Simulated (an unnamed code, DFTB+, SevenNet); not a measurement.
**Ladder of methods for the equilibrium lattice constant a of fcc Ag**

Reference value: 4.062 Å (measured, static lattice: zero-point anharmonic expansion removed, our sources range from 4.056 to 4.063; as tabulated in Mejia-Rodriguez and Trickey (2018), arXiv:1807.09216).

```tsv
level (code)	value (Å)	error (%)
GFN1-xTB as cut by DFTB+	4.202	+3.45
SevenNet-0	4.167	+2.58
LDA (unnamed code)	4.001	-1.50
PBE (unnamed code)	4.147	+2.09
PBE-D3(BJ) (unnamed code)	4.073	+0.27
LC-ωPBE (unnamed code)	4.085	+0.57
Hartree–Fock (unnamed code)	4.466	+9.95
```

Closest of the ranked levels: PBE-D3(BJ) (+0.27 %). Farthest off among them: Hartree–Fock (+9.95 %). Within 1 %: PBE-D3(BJ), LC-ωPBE.

GFN1-xTB as cut by DFTB+: the method was fitted mainly to molecules. GFN1-xTB as cut by DFTB+: codes differ in how they cut the long-range tail of xTB's charge interaction in a crystal, so the value belongs to this code. Hartree–Fock: the lattice constant comes out almost a tenth too long, since the level leaves out electron correlation, which adds much to the binding of silver. Cutoffs and k meshes differ between the levels. The unnamed code's density-functional and Hartree–Fock values are scalar-relativistic unless marked +SOC, with PAW data made under PBE.

Machine-learned potentials (SevenNet-0) are trained on DFT data: a solid inside that data is no test of them.

Differences are worked out from the printed values.

The unnamed code is a quantum-chemistry and plane-wave program.
